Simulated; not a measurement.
# CH2N (quartet): correlated methods under varied settings

What do other methods and options give for CH2N (quartet) at this geometry, and how long do they take?

The runs use an electronic-structure code, Gaussian basis; the settings change from run to run.

16 further runs of the same task are left out: 3 that didn't finish, 13 set aside as unsound or not needed.

## Step 1: What is computed

The geometry is a PBE0/def2-TZVP stationary point (not a proven minimum) of the parent state, kept for this charge and spin.

4 atoms, charge 0, spin multiplicity 4.

Atoms are counted from 1 here; the program's logs count them from 0.

Bond lengths: N1–C2 1.286 Å, N1–H3 1.022 Å, N1–H4 1.022 Å. Angles: C2–N1–H3 123.0°, C2–N1–H4 123.0°, H3–N1–H4 114.0°.

## Step 2: CASCI(3,4)/STO-3G

in.yaml reads:

```yaml
crystal:
  periodic: [false, false, false]
  atoms:
    - {symbol: N, position_ang: [0.000000, 0.000000, 0.510827]}
    - {symbol: C, position_ang: [0.000000, 0.000000, -0.774802]}
    - {symbol: H, position_ang: [0.000000, 0.856858, 1.066986]}
    - {symbol: H, position_ang: [0.000000, -0.856858, 1.066986]}
basis:
  gaussian: {orbitals: STO-3G}
magnetization: {spin_polarized: false, initial_magnetization: 3}
correlation: {active_space: {window: {electrons: 3, orbitals: 4}, fixed_orbitals: true, states: [{multiplicity: 4, weights: [1, 1]}], root: 0}}
output: {forces: true}
```

Command:

```bash
$ dft run in.yaml --threads 1 --pin off --events-out ev --progress --plain --max-ram 2393MiB
```

Standard output:

```text
Functional definition: HF
  name "HF"
  cite "Fock, Z. Phys. 61, 126 (1930) doi:10.1007/BF01340294"
  parent pbe
  exchange = exact_x
  correlation = 0
188 factors; integrals over basis functions are off by at most 2.1e-8 eV
mean field evaluation 1: about -2503.3022 eV, gradient 1.1e1 eV
mean field evaluation 2: about -2503.3916 eV, gradient 1.1e1 eV
mean field evaluation 4: about -2505.3279 eV, gradient 1.3e0 eV
mean field evaluation 8: about -2505.3494 eV, gradient 2.8e-2 eV
mean field -2505.34938286 eV, -92.0698916334 hartree, gradient 1.7e-6 eV, S^2 3.750000; 0 other end points of the search recorded, 0 dependent functions left out
reference -2505.34938286 eV, -92.0698916334 hartree; 9, 6 occupied and 3, 6 virtual orbitals, 188 factors
state -2505.34938286 eV, -92.0698916334 hartree
state -2490.99661911 eV, -91.5424372942 hartree
the calculation of the forces begins
Total energy: -2505.34938286 eV, -92.0698916334 hartree
Atom 0 at     0.000000     0.000000     0.510827 Å, force    -0.000000    -0.000000     9.636533 eV/Å
Atom 1 at     0.000000     0.000000    -0.774802 Å, force     0.000000    -0.000000    -9.115224 eV/Å
Atom 2 at     0.000000     0.856858     1.066986 Å, force     0.000000    -0.277333    -0.260655 eV/Å
Atom 3 at     0.000000    -0.856858     1.066986 Å, force     0.000000     0.277333    -0.260655 eV/Å
Dipole moment:    -0.000000    -0.000000     0.125816 e Å
```

Wall time 0.12 s (1 thread of Arm Neoverse V1, shared host).

From the report: 2 determinants; active occupations (of the averaged states) 1.00, 1.00, 0.50, 0.50. With so small a space the active step adds no correlation: the energy is the mean field's.

## Step 3: BCCD/cc-pVDZ

in.yaml reads:

```yaml
crystal:
  periodic: [false, false, false]
  atoms:
    - {symbol: N, position_ang: [0.000000, 0.000000, 0.510827]}
    - {symbol: C, position_ang: [0.000000, 0.000000, -0.774802]}
    - {symbol: H, position_ang: [0.000000, 0.856858, 1.066986]}
    - {symbol: H, position_ang: [0.000000, -0.856858, 1.066986]}
basis:
  gaussian: {orbitals: cc-pVDZ}
magnetization: {spin_polarized: false, initial_magnetization: 3}
hamiltonian: {xc: {name: PBE}}
correlation: {method: bccd, electrons: valence}
```

Launched as before.

Standard output, shortened:

```text
Functional definition: PBE
  name "PBE"
  cite "Perdew, Burke & Ernzerhof, Phys. Rev. Lett. 77, 3865 (1996) doi:10.1103/PhysRevLett.77.3865"
  parent pbe
[...]
356 factors; integrals over basis functions are off by at most 1.3e-3 eV
[...]
mean field -2548.82159186 eV, -93.6674658477 hartree, gradient 8.8e-7 eV, S^2 3.750000; 1 other end points of the search recorded, 0 dependent functions left out
2 core orbitals not correlated: weight in the atoms' cores, before any rotation towards them, 1.000 or more for the frozen orbitals, at most 0.000 for the correlated occupied ones
reference -2537.90120567 eV, -93.2661490572 hartree; 7, 4 occupied and 29, 32 virtual orbitals, 356 factors
second order -6.47196857 eV of doubles, -0.31821176 eV of singles
cycle   1  -7.00719331 eV  change   -2.2e-1 eV  update   4.5e-2
[...]
cycle   9  -7.16677938 eV  change    7.0e-6 eV  update   9.3e-6
Total energy: -2545.06798505 eV, -93.5295233415 hartree
```

Run time: 2 s. Hardware: 1 thread of Arm Neoverse V1, shared host.

From the report: correlation -7.1668 eV; largest double amplitude 0.03.

## Step 4: CCSD(T) on UHF/cc-pVDZ

in.yaml: that of step 3 with these lines changed.

```diff
@@ -9,4 +9,4 @@
   gaussian: {orbitals: cc-pVDZ}
-magnetization: {spin_polarized: false, initial_magnetization: 3}
-hamiltonian: {xc: {name: PBE}}
-correlation: {method: bccd, electrons: valence}
+magnetization: {spin_polarized: true, initial_magnetization: 3}
+correlation: {method: ccsd_t, electrons: outside_noble_gas}
+scf: {omitted_lower_state_checks: [cluster_reference]}
```

Launched as before.

Standard output, shortened:

```text
Functional definition: HF
  name "HF"
  cite "Fock, Z. Phys. 61, 126 (1930) doi:10.1007/BF01340294"
  parent pbe
[...]
356 factors; integrals over basis functions are off by at most 1.3e-3 eV
[...]
mean field -2538.41894956 eV, -93.2851757941 hartree, gradient 1.1e-6 eV, S^2 3.758369; 0 other end points of the search recorded, 0 dependent functions left out
2 core orbitals not correlated: weight in the atoms' cores, before any rotation towards them, 1.000 or more for the frozen orbitals, at most 0.000 for the correlated occupied ones
reference -2538.41894956 eV, -93.2851757941 hartree; 7, 4 occupied and 29, 32 virtual orbitals, 356 factors
second order -6.11049650 eV of doubles, -0.00000000 eV of singles
cycle   1  -6.48773366 eV  change   -3.8e-1 eV  update   5.0e-2
[...]
cycle   9  -6.69932726 eV  change    2.5e-6 eV  update   1.3e-5
perturbative correction -0.14947298 eV, -0.0054930308 hartree
Total energy: -2545.26774981 eV, -93.5368645610 hartree
Checks for a lower state left out: cluster_reference
```

Run time: 0.69 s. Hardware: 1 thread of Arm Neoverse V1, shared host.

From the report: ⟨S²⟩ of the determinant 3.758 (pure quartet: 3.75); correlation -6.8488 eV; T1 0.015; largest double amplitude 0.03.

## Step 5: BCCD(T) on UHF/def2-SVP

in.yaml: that of step 4 with these lines changed.

```diff
@@ -8,5 +8,6 @@
 basis:
-  gaussian: {orbitals: cc-pVDZ}
+  gaussian: {orbitals: def2-SVP}
 magnetization: {spin_polarized: true, initial_magnetization: 3}
-correlation: {method: ccsd_t, electrons: outside_noble_gas}
+correlation: {method: bccd_t, electrons: all}
 scf: {omitted_lower_state_checks: [cluster_reference]}
+output: {forces: true}
```

The command is unchanged.

Standard output, shortened:

```text
Functional definition: HF
  name "HF"
  cite "Fock, Z. Phys. 61, 126 (1930) doi:10.1007/BF01340294"
  parent pbe
[...]
394 factors; integrals over basis functions are off by at most 9.2e-4 eV
[...]
mean field -2536.36439489 eV, -93.2096723026 hartree, gradient 9.8e-7 eV, S^2 3.758240; 0 other end points of the search recorded, 0 dependent functions left out
reference -2536.36439489 eV, -93.2096723026 hartree; 9, 6 occupied and 29, 32 virtual orbitals, 394 factors
second order -6.22873380 eV of doubles, -0.00000000 eV of singles
cycle   1  -6.59915847 eV  change   -3.7e-1 eV  update   4.8e-2
[...]
cycle  11  -6.78028850 eV  change   -1.1e-6 eV  update   2.4e-6
perturbative correction -0.15824718 eV, -0.0058154768 hartree
[...]
Total energy: -2543.30293057 eV, -93.4646587858 hartree
Atom 0 at     0.000000     0.000000     0.510827 Å, force     0.000000     0.000000     6.153036 eV/Å
Atom 1 at     0.000000     0.000000    -0.774802 Å, force     0.000000    -0.000000    -5.549033 eV/Å
Atom 2 at     0.000000     0.856858     1.066986 Å, force    -0.000000    -0.270527    -0.302001 eV/Å
Atom 3 at     0.000000    -0.856858     1.066986 Å, force    -0.000000     0.270527    -0.302001 eV/Å
Dipole moment:     0.000000    -0.000000     0.353458 e Å
Checks for a lower state left out: cluster_reference
```

Wall time 5 s (1 thread of Arm Neoverse V1, shared host).

From the report: ⟨S²⟩ of the determinant 3.758 (pure quartet: 3.75); correlation -6.9385 eV; largest double amplitude 0.03.

## Step 6: CCSDT(Q) on UHF/STO-3G

in.yaml: that of step 5 with these lines changed.

```diff
@@ -8,6 +8,5 @@
 basis:
-  gaussian: {orbitals: def2-SVP}
+  gaussian: {orbitals: STO-3G}
 magnetization: {spin_polarized: true, initial_magnetization: 3}
-correlation: {method: bccd_t, electrons: all}
-scf: {omitted_lower_state_checks: [cluster_reference]}
+correlation: {method: ccsdt_q, electrons: outside_noble_gas}
 output: {forces: true}
```

Same command.

Standard output, shortened:

```text
Functional definition: HF
  name "HF"
  cite "Fock, Z. Phys. 61, 126 (1930) doi:10.1007/BF01340294"
  parent pbe
[...]
188 factors; integrals over basis functions are off by at most 2.1e-8 eV
[...]
mean field -2505.38345955 eV, -92.0711439285 hartree, gradient 1.5e-6 eV, S^2 3.752939; 0 other end points of the search recorded, 0 dependent functions left out
2 core orbitals not correlated: weight in the atoms' cores, before any rotation towards them, 1.000 or more for the frozen orbitals, at most 0.000 for the correlated occupied ones
reference -2505.38345955 eV, -92.0711439285 hartree; 7, 4 occupied and 3, 6 virtual orbitals, 188 factors
second order -1.39521913 eV of doubles, -0.00000000 eV of singles
cycle   1  -1.71109824 eV  change   -3.2e-1 eV  update   4.3e-2
[...]
cycle  12  -1.90025787 eV  change    3.0e-7 eV  update   5.9e-7
perturbative correction -0.00102317 eV, -0.0000376010 hartree
[...]
Total energy: -2507.28474059 eV, -92.1410147181 hartree
Atom 0 at     0.000000     0.000000     0.510827 Å, force    -0.000000     0.000000     8.483777 eV/Å
Atom 1 at     0.000000     0.000000    -0.774802 Å, force     0.000000     0.000000    -9.550593 eV/Å
Atom 2 at     0.000000     0.856858     1.066986 Å, force    -0.000000     0.791131     0.533408 eV/Å
Atom 3 at     0.000000    -0.856858     1.066986 Å, force     0.000000    -0.791132     0.533408 eV/Å
Dipole moment:    -0.000000     0.000000     0.153081 e Å
```

Wall time 6 s (1 thread of Arm Neoverse V1, shared host).

From the report: ⟨S²⟩ of the determinant 3.753 (pure quartet: 3.75); correlation -1.9013 eV; T1 0.009; largest double amplitude 0.06.

## Step 7: CCSDT(Q)/B on ROHF/STO-3G

in.yaml: that of step 6 with these lines changed.

```diff
@@ -9,4 +9,4 @@
   gaussian: {orbitals: STO-3G}
-magnetization: {spin_polarized: true, initial_magnetization: 3}
-correlation: {method: ccsdt_q, electrons: outside_noble_gas}
+magnetization: {spin_polarized: false, initial_magnetization: 3}
+correlation: {method: ccsdt_q_b, electrons: valence}
 output: {forces: true}
```

Launched as before.

Standard output, shortened:

```text
Functional definition: HF
  name "HF"
  cite "Fock, Z. Phys. 61, 126 (1930) doi:10.1007/BF01340294"
  parent pbe
[...]
188 factors; integrals over basis functions are off by at most 2.1e-8 eV
[...]
mean field -2505.34938286 eV, -92.0698916334 hartree, gradient 1.7e-6 eV, S^2 3.750000; 0 other end points of the search recorded, 0 dependent functions left out
2 core orbitals not correlated: weight in the atoms' cores, before any rotation towards them, 1.000 or more for the frozen orbitals, at most 0.000 for the correlated occupied ones
reference -2505.34938286 eV, -92.0698916334 hartree; 7, 4 occupied and 3, 6 virtual orbitals, 188 factors
second order -1.40048716 eV of doubles, -0.01733035 eV of singles
cycle   1  -1.74421030 eV  change   -3.3e-1 eV  update   4.4e-2
[...]
cycle  12  -1.93400150 eV  change    4.3e-7 eV  update   5.7e-7
perturbative correction -0.00100799 eV, -0.0000370428 hartree
[...]
Total energy: -2507.28439235 eV, -92.1410019204 hartree
Atom 0 at     0.000000     0.000000     0.510827 Å, force     0.000000    -0.000000     8.484025 eV/Å
Atom 1 at     0.000000     0.000000    -0.774802 Å, force     0.000000    -0.000000    -9.550985 eV/Å
Atom 2 at     0.000000     0.856858     1.066986 Å, force    -0.000000     0.791195     0.533480 eV/Å
Atom 3 at     0.000000    -0.856858     1.066986 Å, force     0.000000    -0.791195     0.533480 eV/Å
Dipole moment:     0.000000    -0.000000     0.153066 e Å
```

Run time: 7.5 s. Hardware: 1 thread of Arm Neoverse V1, shared host.

From the report: correlation -1.9350 eV; T1 0.011; largest double amplitude 0.06.

## Step 8: The runs in one table

Where basis and cores are those of an earlier UCCSDT(Q)/cc-pVDZ run (-2545.2932 eV), and the state is the same kind, the miss against it is given.

```
                                        level         correlated  functions  energy (eV)  from UCCSDT(Q) (meV)    time
CASCI(3,4)/STO-3G (lowest root of an average)                            12   -2505.3494                        0.12 s
               BCCD/cc-pVDZ (on PBE orbitals)            valence         38   -2545.0680                 225.2     2 s
                       CCSD(T) on UHF/cc-pVDZ  outside noble gas         38   -2545.2677                  25.4  0.69 s
                      BCCD(T) on UHF/def2-SVP                all         38   -2543.3029                           5 s
                       CCSDT(Q) on UHF/STO-3G  outside noble gas         12   -2507.2847                           6 s
                    CCSDT(Q)/B on ROHF/STO-3G            valence         12   -2507.2844                         7.5 s
```

## Step 9: What came out

```
quantity                                                  value
    runs                                                      6
quickest  CASCI(3,4)/STO-3G (lowest root of an average), 0.12 s
 slowest                       CCSDT(Q)/B on ROHF/STO-3G, 7.5 s
```

Total energies in different bases, with other cores or another treatment of relativity can't be set against each other. CCSDT(Q)/B on ROHF/STO-3G took 63 times as long as CASCI(3,4)/STO-3G (lowest root of an average); the jobs differ in more than the method. Among the correlated runs with a miss given, it spans +25 to +225 meV. Cores frozen from Kohn-Sham orbitals shift the total energy.
